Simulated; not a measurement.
**Question.** Au (fcc (Cu type), space group No. 225) is relaxed with plane-wave PAW PBE. What lattice parameters of the conventional cell result?

**Answer.** a = 4.157 Å.

Measured, for comparison: a (Å) 4.062 [static lattice; 0 K; as given in Daniel Mejia-Rodriguez, S. B. Trickey, Physical review. B. (2018), arXiv:1807.09216] against 4.157. The calculation is for a static lattice.

Space group Fm-3m (fcc (Cu type)). The cell was relaxed with PBE under the symmetry of its start. Spin–orbit coupling is left out wherever it is not named.

Potentials: the later of the program's two PAW sets.
